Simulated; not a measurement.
## CsPbBr3, first-principles data

CsPbBr₃:
```cif
data_Br3CsPb
_chemical_formula_sum 'Cs1 Pb1 Br3'
_space_group_name_H-M_alt 'P 1'
_space_group_IT_number 1
_cell_length_a 5.93406
_cell_length_b 5.93406
_cell_length_c 5.93406
_cell_angle_alpha 90.000
_cell_angle_beta 90.000
_cell_angle_gamma 90.000
loop_
_space_group_symop_operation_xyz
  'x, y, z'
loop_
_atom_site_label
_atom_site_type_symbol
_atom_site_fract_x
_atom_site_fract_y
_atom_site_fract_z
_atom_site_occupancy
Cs1 Cs 0.00000 0.00000 0.00000 1
Pb1 Pb 0.50000 0.50000 0.50000 1
Br1 Br 0.00000 0.50000 0.50000 1
Br2 Br 0.50000 0.50000 0.00000 1
Br3 Br 0.50000 0.00000 0.50000 1
```

Space group Pm-3m (No. 221), cubic perovskite; conventional cell a = b = c = 5.934 Å, α = β = γ = 90.00°.

Method: r²SCAN (plane waves, PAW). Structure relaxed to zero pressure with the same functional. Other levels are named where they apply.

### Cell and energy

```
Quantity                                                      Result
-----------------------------------------------------  -------------
Volume per atom                                             41.79 Å³
Density                                                   4.61 g/cm³
Formation energy from the elements (no fitted shifts)  -1.48 eV/atom
```

### Electronic structure

```
Item                                                            Value
------------------------------------------------  -------------------
Band gap                                             2.03 eV (direct)
Valence-band maximum                                             at R
Conduction-band minimum                                          at R
Electron effective mass with spin–orbit coupling  0.13 mₑ (isotropic)
Hole effective mass                               0.17 mₑ (isotropic)
Hole effective mass with spin–orbit coupling      0.12 mₑ (isotropic)
HSE06 gap on the r²SCAN cell                                  2.22 eV
Gap with spin–orbit coupling                                  0.75 eV
```

### Mechanics

```
Property                                                                      Result
--------------------------------------------  --------------------------------------
Bulk modulus (Birch–Murnaghan fit)                                          21.0 GPa
Pressure derivative B′                                                           4.7
Elastic constants (relaxed ions, GPa)               C11 = 49.5, C12 = 6.8, C44 = 4.8
Mechanical stability                          stable (all eigenvalues of C positive)
Hill bulk and shear moduli                                          21.1 and 9.2 GPa
Young's modulus                                                             24.1 GPa
Poisson's ratio                                                                 0.31
Debye temperature from the elastic constants                                   136 K
```

### Phonons

```
Item                                                                 Value
--------------------------------------------------  ----------------------
Highest zone-centre frequency (without LO–TO term)                2.71 THz
Zone-centre stability                               no imaginary mode at Γ
```

### Charges

```
Quantity                               Result
-------------  ------------------------------
Bader charges  Cs +0.90, Pb +1.19, Br -0.70 e
```

Measured values beside these (the calculation is for a static lattice, so differences also hold thermal and zero-point effects unless the basis says static lattice):

| quantity | measured | r²SCAN | basis and source |
|---|---|---|---|
| a (Å) | 5.874 | 5.934 | high temperature; as given in Roberto L. Moreira, Anderson Dias, Journal of Physics and Chemistry of Solids (2007), arXiv:cond-mat/0703451 |

This is a known high-temperature phase of the composition, computed here at zero pressure and temperature. The cell was relaxed with r²SCAN under the symmetry of its start. The references are the lowest solids computed at this level, not always the standard phases. Scalar-relativistic: spin–orbit coupling is off unless named, which matters more the heavier the elements.

Potentials: the later of the program's two PAW sets.
